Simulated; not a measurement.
# SiN (doublet): the correlation ladder at distance Si1–N2 = 2.842 Å, 6-31G, part 2 of 2

Gaussian basis; 6-31G, core rule «outside noble gas», up to 6 orbitals frozen. The steps go on from the part before.

### Step 8. CCSDTQ on UHF

in.yaml

```yaml
crystal:
  periodic: [false, false, false]
  atoms:
    - {symbol: Si, position_ang: [0.000000, 0.000000, 0.000000]}
    - {symbol: N, position_ang: [0.000000, 0.000000, 2.842000]}
basis:
  gaussian: {orbitals: 6-31G}
magnetization: {spin_polarized: true, initial_magnetization: 1}
correlation: {method: ccsdtq, electrons: outside_noble_gas}
```

The run is started by

```
dft run in.yaml --threads 1 --pin off --events-out ev --progress --plain --max-ram 2393MiB
```

Standard output (excerpt; [...] marks lines left out):

```text
Functional definition: HF
  name "HF"
  cite "Fock, Z. Phys. 61, 126 (1930) doi:10.1007/BF01340294"
  parent pbe
[...]
453 factors; integrals over basis functions are off by at most 3.0e-8 eV
[...]
mean field -9339.28752051 eV, -343.2124859823 hartree, gradient 1.3e-6 eV, S^2 2.738399; 26 other end points of the search recorded, 0 dependent functions left out
determinant -9339.28752051 eV, -343.2124859823 hartree, with singles and doubles -9340.94248513 eV, -343.2733048103 hartree
determinant -9339.21135270 eV, -343.2096868671 hartree, with singles and doubles -9341.02821617 eV, -343.2764553678 hartree
determinant -9337.40352392 eV, -343.1432503847 hartree, with singles and doubles -9339.94643286 eV, -343.2367005647 hartree
determinant -9337.33513418 eV, -343.1407371080 hartree, with singles and doubles -9340.09343659 eV, -343.2421028519 hartree
[...]
determinant -9336.08364595 eV, -343.0947457639 hartree, with singles and doubles -9337.40520743 eV, -343.1433122525 hartree
determinant -9335.84470206 eV, -343.0859647380 hartree, with singles and doubles -9339.87597515 eV, -343.2341112914 hartree
determinant -9339.28752051 eV, -343.2124859823 hartree, with singles and doubles -9340.94596480 eV, -343.2734326857 hartree
determinant -9339.21135270 eV, -343.2096868671 hartree, with singles and doubles -9341.08069474 eV, -343.2783839199 hartree
6 core orbitals not correlated: weight in the atoms' cores, before any rotation towards them, 1.000 or more for the frozen orbitals, at most 0.000 for the correlated occupied ones
reference -9339.21135270 eV, -343.2096868671 hartree; 5, 4 occupied and 11, 12 virtual orbitals, 453 factors
second order -1.24877341 eV of doubles, -0.00000000 eV of singles
cycle   1  -1.55465135 eV  change   -3.1e-1 eV  update   5.9e-2
[...]
cycle  77  -1.98824268 eV  change   -5.9e-7 eV  update   1.0e-6
Total energy: -9341.19959538 eV, -343.2827534377 hartree
```

Run time: 89 s. Hardware: 1 thread of Arm Neoverse V2, shared host; peak memory 0.29 GiB.

From the report: ⟨S²⟩ of the determinant 2.623 (pure doublet: 0.75); correlation -1.9882 eV; T1 0.064; largest double amplitude 0.30. The determinant is far from a pure spin state, so its energy mixes those of several spin states (harmless only where they are near-degenerate, as at dissociation).

### Step 9. CASSCF and MRCISD+Q, 3 electrons in 3 orbitals

in.yaml

```yaml
crystal:
  periodic: [false, false, false]
  atoms:
    - {symbol: Si, position_ang: [0.000000, 0.000000, 0.000000]}
    - {symbol: N, position_ang: [0.000000, 0.000000, 2.842000]}
basis:
  gaussian: {orbitals: 6-31G}
magnetization: {spin_polarized: false, initial_magnetization: 1}
correlation: {method: fic_mrcisd_q, electrons: outside_noble_gas, active_space: {window: {electrons: 3, orbitals: 3}}}
```

The command is unchanged.

Standard output (excerpt; [...] marks lines left out):

```text
Functional definition: HF
  name "HF"
  cite "Fock, Z. Phys. 61, 126 (1930) doi:10.1007/BF01340294"
  parent pbe
[...]
272 factors; integrals over basis functions are off by at most 2.0e-4 eV
[...]
mean field -9334.45911082 eV, -343.0350451989 hartree, gradient 1.9e-6 eV, S^2 0.750000; 24 other end points of the search recorded, 0 dependent functions left out
reference -9334.45911082 eV, -343.0350451989 hartree; 11, 10 occupied and 11, 12 virtual orbitals, 272 factors
state -9336.84420078 eV, -343.1226956384 hartree
contracted CI cycle   1: correlation 0.00000000 eV, 0.0000000000 hartree, residual 1.20e1 eV
contracted CI cycle   2: correlation -3.28835068 eV, -0.1208446585 hartree, residual 3.02e0 eV
contracted CI cycle   3: correlation -3.64612684 eV, -0.1339926901 hartree, residual 1.57e0 eV
[...]
contracted CI cycle  15: correlation -3.64637001 eV, -0.1340016263 hartree, residual 1.84e-2 eV
contracted CI cycle  16: correlation -3.64638763 eV, -0.1340022737 hartree, residual 1.27e-2 eV
contracted CI cycle  17: correlation -3.64639483 eV, -0.1340025382 hartree, residual 8.60e-3 eV
contracted CI cycle  18: correlation -3.64639749 eV, -0.1340026362 hartree, residual 4.67e-3 eV
contracted CI cycle  19: correlation -3.64639835 eV, -0.1340026679 hartree, residual 2.64e-3 eV
contracted CI cycle  20: correlation -3.64639867 eV, -0.1340026795 hartree, residual 1.66e-3 eV
contracted CI cycle  21: correlation -3.64639878 eV, -0.1340026834 hartree, residual 8.42e-4 eV
contracted CI cycle  22: correlation -3.64639880 eV, -0.1340026845 hartree, residual 4.63e-4 eV
state -9334.48291115 eV, -343.0359198450 hartree; corrected -9339.09295513 eV, -343.2053358366 hartree
state -9336.84420078 eV, -343.1226956384 hartree; corrected -9341.65795334 eV, -343.2995977822 hartree
[...]
Total energy: -9341.65795334 eV, -343.2995977822 hartree
```

It took 1.8 s on 1 thread of Arm Neoverse V2, shared host.

From the report: 9 determinants; active occupations 1.15, 1.00, 0.85.

### Step 10. CASSCF and NEVPT2, 3 electrons in 3 orbitals

in.yaml, as its differences from that of step 9:

```diff
@@ -8,2 +8,2 @@
 magnetization: {spin_polarized: false, initial_magnetization: 1}
-correlation: {method: fic_mrcisd_q, electrons: outside_noble_gas, active_space: {window: {electrons: 3, orbitals: 3}}}
+correlation: {method: sc_nevpt2, electrons: outside_noble_gas, active_space: {window: {electrons: 3, orbitals: 3}}}
```

Same command.

Standard output (excerpt; [...] marks lines left out):

```text
Functional definition: HF
  name "HF"
  cite "Fock, Z. Phys. 61, 126 (1930) doi:10.1007/BF01340294"
  parent pbe
[...]
272 factors; integrals over basis functions are off by at most 2.0e-4 eV
[...]
mean field -9334.45911082 eV, -343.0350451989 hartree, gradient 1.9e-6 eV, S^2 0.750000; 24 other end points of the search recorded, 0 dependent functions left out
reference -9334.45911082 eV, -343.0350451989 hartree; 11, 10 occupied and 11, 12 virtual orbitals, 272 factors
state -9336.84420078 eV, -343.1226956384 hartree
state -9336.84420078 eV, -343.1226956384 hartree; corrected -9339.68853425 eV, -343.2272229654 hartree
state -9335.88218605 eV, -343.0873422490 hartree
state -9335.88218605 eV, -343.0873422490 hartree; corrected -9337.68031701 eV, -343.1534223431 hartree
state -9336.84420078 eV, -343.1226956384 hartree; corrected -9339.68853425 eV, -343.2272229654 hartree
state -9334.48291115 eV, -343.0359198450 hartree
state -9334.48291115 eV, -343.0359198450 hartree; corrected -9337.39399905 eV, -343.1429003522 hartree
state -9336.84420078 eV, -343.1226956384 hartree; corrected -9339.68853425 eV, -343.2272229654 hartree
[...]
Total energy: -9339.68853425 eV, -343.2272229654 hartree
```

Run time: 1.1 s. Hardware: 1 thread of Arm Neoverse V2, shared host.

From the report: 9 determinants; active occupations 1.15, 1.00, 0.85.

### Step 11. CASSCF and MRCISD+Q, 9 electrons in 8 orbitals

in.yaml

```yaml
crystal:
  periodic: [false, false, false]
  atoms:
    - {symbol: Si, position_ang: [0.000000, 0.000000, 0.000000]}
    - {symbol: N, position_ang: [0.000000, 0.000000, 2.842000]}
basis:
  gaussian: {orbitals: 6-31G}
magnetization: {spin_polarized: false, initial_magnetization: 1}
correlation: {method: fic_mrcisd_q, electrons: outside_noble_gas, active_space: {window: {electrons: 9, orbitals: 8}, shells: [{species: "N", l: s, shell: 2}, {species: "N", l: p, shell: 2}, {species: Si, l: s, shell: 3}, {species: Si, l: p, shell: 3}]}}
```

The command is unchanged.

Standard output (excerpt; [...] marks lines left out):

```text
Functional definition: HF
  name "HF"
  cite "Fock, Z. Phys. 61, 126 (1930) doi:10.1007/BF01340294"
  parent pbe
[...]
453 factors; integrals over basis functions are off by at most 3.0e-8 eV
[...]
mean field -9334.45920441 eV, -343.0350486383 hartree, gradient 1.9e-6 eV, S^2 0.750000; 24 other end points of the search recorded, 0 dependent functions left out
reference -9334.45920441 eV, -343.0350486383 hartree; 11, 10 occupied and 11, 12 virtual orbitals, 453 factors
state -9339.76493758 eV, -343.2300307360 hartree
contracted CI cycle   1: correlation 0.00000000 eV, 0.0000000000 hartree, residual 9.05e0 eV
contracted CI cycle   2: correlation -1.32694115 eV, -0.0487641877 hartree, residual 1.69e0 eV
contracted CI cycle   3: correlation -1.37947307 eV, -0.0506947002 hartree, residual 3.54e-1 eV
contracted CI cycle   4: correlation -1.38208804 eV, -0.0507907988 hartree, residual 9.47e-2 eV
contracted CI cycle   5: correlation -1.38223438 eV, -0.0507961765 hartree, residual 2.76e-2 eV
contracted CI cycle   6: correlation -1.38224709 eV, -0.0507966436 hartree, residual 7.06e-3 eV
contracted CI cycle   7: correlation -1.38224799 eV, -0.0507966768 hartree, residual 1.70e-3 eV
contracted CI cycle   8: correlation -1.38224805 eV, -0.0507966790 hartree, residual 4.42e-4 eV
state -9339.76493758 eV, -343.2300307360 hartree; corrected -9341.18566297 eV, -343.2822414310 hartree
Total energy: -9341.18566297 eV, -343.2822414310 hartree
Checks for a lower state left out: starts, orbital_swaps
```

Run time: 2.8 s. Hardware: 1 thread of Arm Neoverse V2, shared host.

From the report: 980 determinants; active occupations 2.00, 1.96, 1.52, 1.19, 1.00, 0.81, 0.49, 0.04.

### Step 12. CASSCF and NEVPT2, 9 electrons in 8 orbitals

in.yaml

```yaml
crystal:
  periodic: [false, false, false]
  atoms:
    - {symbol: Si, position_ang: [0.000000, 0.000000, 0.000000]}
    - {symbol: N, position_ang: [0.000000, 0.000000, 2.842000]}
basis:
  gaussian: {orbitals: 6-31G}
magnetization: {spin_polarized: false, initial_magnetization: 1}
correlation: {method: sc_nevpt2, electrons: outside_noble_gas, active_space: {window: {electrons: 9, orbitals: 8}, shells: [{species: "N", l: s, shell: 2}, {species: "N", l: p, shell: 2}, {species: Si, l: s, shell: 3}, {species: Si, l: p, shell: 3}]}}
```

Same command.

Standard output (excerpt; [...] marks lines left out):

```text
Functional definition: HF
  name "HF"
  cite "Fock, Z. Phys. 61, 126 (1930) doi:10.1007/BF01340294"
  parent pbe
[...]
453 factors; integrals over basis functions are off by at most 3.0e-8 eV
[...]
mean field -9334.45920441 eV, -343.0350486383 hartree, gradient 1.9e-6 eV, S^2 0.750000; 24 other end points of the search recorded, 0 dependent functions left out
reference -9334.45920441 eV, -343.0350486383 hartree; 11, 10 occupied and 11, 12 virtual orbitals, 453 factors
state -9339.76493758 eV, -343.2300307360 hartree
state -9339.76493758 eV, -343.2300307360 hartree; corrected -9340.74970469 eV, -343.2662202597 hartree
Total energy: -9340.74970469 eV, -343.2662202597 hartree
Checks for a lower state left out: starts, orbital_swaps
```

Run time: 2.2 s. Hardware: 1 thread of Arm Neoverse V2, shared host.

From the report: 980 determinants; active occupations 2.00, 1.96, 1.52, 1.19, 1.00, 0.81, 0.49, 0.04.

### Step 13. How many determinants matter

Natural occupations of the CASSCF valence state about the gap (report; correlated orbitals 1 to 8): 1.999, 1.959, 1.516, 1.190, 0.999, 0.810, 0.485, 0.040. The count of effectively unpaired electrons, Σ n²(2 − n)², is 3.95; a single determinant of this spin has 1.

### Step 14. All levels against the top one

The yardstick is UCCSDTQ, where the cluster series has nearly closed. Rows without a time come out of other runs: HF, MP2 and CCSD of CCSD(T), CCSDT of CCSDT(Q), CASSCF and MRCISD of the multireference runs. The times of UCCSD(T) include forces.

Differences are taken before rounding.

| method | energy from the lowest UHF (kcal/mol) | from UCCSDTQ (kcal/mol) | time |
| --- | --- | --- | --- |
| UHF | 0.00 | +44.09 | 0.36 s |
| UMP2 | -27.04 | +17.05 |  |
| UCCSD | -41.35 | +2.74 |  |
| UCCSD(T) | -42.42 | +1.68 | 1.8 s |
| UCCSDT | -43.67 | +0.43 |  |
| UCCSDT(Q) | -43.85 | +0.25 | 4.7 s |
| UCCSDTQ | -44.09 | 0 | 89 s |
| CASSCF pair | 56.34 | +100.44 |  |
| NEVPT2 pair | -9.25 | +34.85 | 1.1 s |
| MRCISD pair | -30.06 | +14.03 |  |
| MRCISD+Q pair | -54.66 | -10.57 | 1.8 s |
| CASSCF valence | -11.01 | +33.08 |  |
| NEVPT2 valence | -33.72 | +10.37 | 2.2 s |
| MRCISD valence | -42.89 | +1.21 |  |
| MRCISD+Q valence | -43.77 | +0.32 | 2.8 s |

Among the levels timed on like hardware and quicker than the yardstick, those that no quicker one beats, quickest first: UHF (0.36 s, +44.09 kcal/mol); NEVPT2 pair (1.1 s, +34.85 kcal/mol); UCCSD(T) (1.8 s, +1.68 kcal/mol); MRCISD+Q valence (2.8 s, +0.32 kcal/mol); UCCSDT(Q) (4.7 s, +0.25 kcal/mol).

Not comparable, so not listed: CISD; CISDTQ (they don't share determinant, frozen orbitals or solution with the rows shown, or repeat one).

### Step 15. Summary of results

This closing draws on all 2 parts.

```
                         quantity                                value
      UCCSDTQ from the UHF energy                           -1.9121 eV
                UMP2 from UCCSDTQ                      +17.05 kcal/mol
            UCCSD(T) from UCCSDTQ                       +1.68 kcal/mol
           UCCSDT(Q) from UCCSDTQ                       +0.25 kcal/mol
         NEVPT2 pair from UCCSDTQ                      +34.85 kcal/mol
       MRCISD+Q pair from UCCSDTQ                      -10.57 kcal/mol
      NEVPT2 valence from UCCSDTQ                      +10.37 kcal/mol
levels within 1 kcal/mol (43 meV)  UCCSDT, UCCSDT(Q), MRCISD+Q valence
   effectively unpaired electrons                                 3.95
```

In words: UCCSD(T) misses by +1.68 kcal/mol, 3.8 % of the correlation energy. With 3.9 effectively unpaired electrons against 1 the state is strongly multireference. Of the multireference levels listed MRCISD+Q valence comes nearest in total energy (+0.32 kcal/mol), which doesn't show that its space is the better one. Coupled cluster took another determinant than the lowest Hartree-Fock one. These misses are within one basis, not against nature; the frozen cores of restricted and unrestricted runs differ, which can shift their rows.

For cost: UCCSDT(Q) gets within 0.25 kcal/mol in 4.7 s, where UCCSDTQ took 89 s; the quickest level in the cost chart, UHF, takes 0.36 s and misses by 44.09 kcal/mol.
